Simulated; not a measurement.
For zinc-blende CuCl, PBE-D3(BJ) (PAW) gives:

| Item | Value |
|---|---|
| lattice constant a | 5.336 Å |
| bulk modulus | 57.1 GPa |
| cohesive energy | 3.17 eV/atom |

Q: What does Hartree–Fock (PAW) give for the same quantities?

A: 
- lattice constant a: 5.874 Å (grows by 10 %)
- bulk modulus: 25.0 GPa (shrinks by 56 %)
- cohesive energy: 2.10 eV/atom (shrinks by 1.07 eV/atom)

For comparison: lattice constant a 5.409 Å (measured, low temperature, extrapolated to low temperature; as tabulated in arXiv:1206.3780); bulk modulus 38.1 GPa (measured, temperature not stated, no zero-point or thermal correction; as tabulated in Gopakumar et al. (2017), arXiv:1612.07068); cohesive energy 3.1 ± 0.03 eV/atom (worked out here from tabulated enthalpies at 298 K, copied from a table, unchecked, brought to a static lattice with a Debye model, atoms in their spin–orbit ground levels; inputs from the CRC Handbook).

Changes are worked out from the printed values.

Unless a cell is named, each level is at its own relaxed cell (PBE-D3(BJ) 18.99, Hartree–Fock 25.34 Å³/atom).

Caveats: Hartree–Fock's cell is over a tenth larger in volume than the measured one, an overestimate by the level itself, which leaves out electron correlation. The program's density-functional and Hartree–Fock values are scalar-relativistic unless marked +SOC, with PAW data made under PBE.
